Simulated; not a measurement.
Task: CsI (CsCl type, Pm-3m) is relaxed with PBE (plane waves, PAW). What lattice parameters of the conventional cell result?

Result: a = 4.666 Å.

Task: Is it a metal or does it have a gap at this level?

Result: A gap of 3.69 eV, indirect.

Measured, for comparison: gap (eV) 6.20 [temperature not stated; as given in arXiv:cond-mat/9809176] against 3.69. The calculation is for a static lattice.

Symmetry was held in the PBE relaxation. Spin–orbit coupling is left out.

Potentials: the later of the program's two PAW sets.
